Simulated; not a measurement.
**SiH₂O (singlet): inputs that go wrong at a displaced geometry (v1)**

3 inputs are run for SiH₂O (singlet) as typed; the log has to tell whether the result can be used and what must change.

Program: an electronic-structure code, Gaussian basis. Level of theory: the settings change from run to run. These are calculated values, not measurements.

23 further runs of the same task are left out: 8 for a known fault of the program, 7 that didn't finish, 8 set aside as unsound or not needed.

## 1. The system

The geometry is a PBE0/def2-TZVP stationary point (not a proven minimum) with its atoms shifted at random (size 0.040 Å).

4 atoms, charge 0, spin multiplicity 1.

Atoms are counted from 1 here; the program's logs count them from 0.

Bond lengths: Si1–O2 1.527 Å, Si1–H3 1.494 Å, Si1–H4 1.490 Å. Angles: O2–Si1–H3 122.0°, O2–Si1–H4 122.2°, H3–Si1–H4 115.8°.

## 2. Try 1

Contents of in.yaml:

```yaml
crystal:
  periodic: [false, false, false]
  atoms:
    - {symbol: Si, position_ang: [0.000475, 0.005088, 0.495264]}
    - {symbol: O, position_ang: [-0.000358, -0.011055, -1.031688]}
    - {symbol: H, position_ang: [0.047606, 1.279165, 1.273187]}
    - {symbol: H, position_ang: [-0.055171, -1.245468, 1.302990]}
basis:
  gaussian: {orbitals: cc-pVDZ}
correlation: {method: sc_nevpt2, electrons: outside_noble_gas, active_space: {window: {electrons: 2, orbitals: 200}}}
scf: {lower_state_search: off}
```

On the command line:

```bash
$ dft run in.yaml --threads 1 --pin off --events-out ev --progress --plain --max-ram 2393MiB
```

Log:

```text
Functional definition: HF
  name "HF"
  cite "Fock, Z. Phys. 61, 126 (1930) doi:10.1007/BF01340294"
  parent pbe
  exchange = exact_x
  correlation = 0
these checks for a lower state are left out or cut short: stability, starts, cluster_reference, orbital_swaps, neighbouring_geometries, increment
397 factors; integrals over basis functions are off by at most 1.2e-3 eV
mean field evaluation 1: about -9925.7173 eV, gradient 4.5e1 eV
mean field evaluation 2: about -9925.7208 eV, gradient 4.5e1 eV
mean field evaluation 4: about -9930.0925 eV, gradient 2.3e0 eV
mean field evaluation 8: about -9930.1218 eV, gradient 2.3e-1 eV
mean field -9930.12242597 eV, -364.9252682756 hartree, gradient 3.0e-6 eV, S^2 0.000000; 0 other end points of the search recorded, 0 dependent functions left out
reference -9930.12242597 eV, -364.9252682756 hartree; 12, 12 occupied and 30, 30 virtual orbitals, 397 factors
Error: 2 electrons in 200 orbitals form no window around the highest filled level of the reference
```

It took 0.27 s on 1 thread of Intel Xeon Platinum 8259CL at 2.50GHz, shared host.

**Diagnosis.** The run stopped with an error. The active window can't be built from these electrons and orbitals. Fix: choose counts that fit the spin, the electrons and the basis.

## 3. Try 2

Contents of in.yaml:

```yaml
crystal:
  periodic: [false, false, false]
  atoms:
    - {symbol: Si, position_ang: [0.000475, 0.005088, 0.495264]}
    - {symbol: O, position_ang: [-0.000358, -0.011055, -1.031688]}
    - {symbol: H, position_ang: [0.047606, 1.279165, 1.273187]}
    - {symbol: H, position_ang: [-0.055171, -1.245468, 1.302990]}
basis:
  gaussian: {orbitals: cc-pVDZ}
magnetization: {spin_polarized: false, initial_magnetization: 6}
correlation: {method: bccd_t, electrons: outside_noble_gas}
scf: {omitted_lower_state_checks: [cluster_reference]}
```

Launched as before.

Log, shortened:

```text
Functional definition: HF
  name "HF"
  cite "Fock, Z. Phys. 61, 126 (1930) doi:10.1007/BF01340294"
  parent pbe
[...]
398 factors; integrals over basis functions are off by at most 1.2e-3 eV
[...]
mean field -9911.91183890 eV, -364.2560415444 hartree, gradient 5.6e-6 eV, S^2 12.000000; 8 other end points of the search recorded, 0 dependent functions left out
6 core orbitals not correlated: weight in the atoms' cores, before any rotation towards them, 1.000 or more for the frozen orbitals, at most 0.000 for the correlated occupied ones
reference -9911.91183890 eV, -364.2560415444 hartree; 9, 3 occupied and 27, 33 virtual orbitals, 398 factors
second order -5.19767183 eV of doubles, -0.11481632 eV of singles
cycle   1  -5.64321664 eV  change   -3.3e-1 eV  update   9.4e-2
[...]
cycle  21  -6.00203026 eV  change   -6.1e-6 eV  update   1.3e-5
perturbative correction -0.23084616 eV, -0.0084834400 hartree
Total energy: -9918.14471532 eV, -364.4850955282 hartree
Checks for a lower state left out: cluster_reference
```

Run time: 2.6 s. Hardware: 1 thread of Intel Xeon Platinum 8259CL at 2.50GHz, shared host.

Diagnosis: The run converged, which proves nothing about the input. Far too many unpaired electrons are asked for. Its energy belongs to the state of multiplicity 7, not to the singlet that was meant. To mend it, set initial_magnetization to that of the wanted state.

## 4. Try 3

Contents of in.yaml:

```yaml
crystal:
  periodic: [false, false, false]
  atoms:
    - {symbol: Si, position_ang: [0.000475, 0.005088, 0.495264]}
    - {symbol: O, position_ang: [-0.000358, -0.011055, -1.031688]}
    - {symbol: H, position_ang: [0.047606, 1.279165, 1.273187]}
    - {symbol: H, position_ang: [-0.055171, -1.245468, 1.302990]}
basis:
  gaussian: {orbitals: 6-31G}
magnetization: {spin_polarized: false}
correlation: {method: ccsd_t, frozen_orbitals: {Si: 0}}
```

Same command.

Log:

```text
Functional definition: HF
  name "HF"
  cite "Fock, Z. Phys. 61, 126 (1930) doi:10.1007/BF01340294"
  parent pbe
  exchange = exact_x
  correlation = 0
Error: "frozen_orbitals" has no count for O
```

Wall time 0.06 s (1 thread of Intel Xeon Platinum 8259CL at 2.50GHz, shared host).

What is wrong: The run was refused. The frozen-orbital counts are incomplete or too large. To mend it, leave frozen_orbitals out, or give each element a count that its core has.

## 5. Summary

| try | level | ended | cause | time |
| --- | --- | --- | --- | --- |
| 1 | NEVPT2(2,200)/cc-pVDZ | stopped by an error | the active window can't be built from these electrons and orbitals | 0.27 s |
| 2 | BCCD(T) on ROHF/cc-pVDZ | converged | far too many unpaired electrons are asked for | 2.6 s |
| 3 | CCSD(T) on RHF/6-31G | refused | the frozen-orbital counts are incomplete or too large | 0.06 s |

1 stopped by an error, 1 converged, 1 refused. The input that converges on a wrong geometry or spin is the dangerous one: no error points at it, so geometry and ⟨S²⟩ have to be checked.
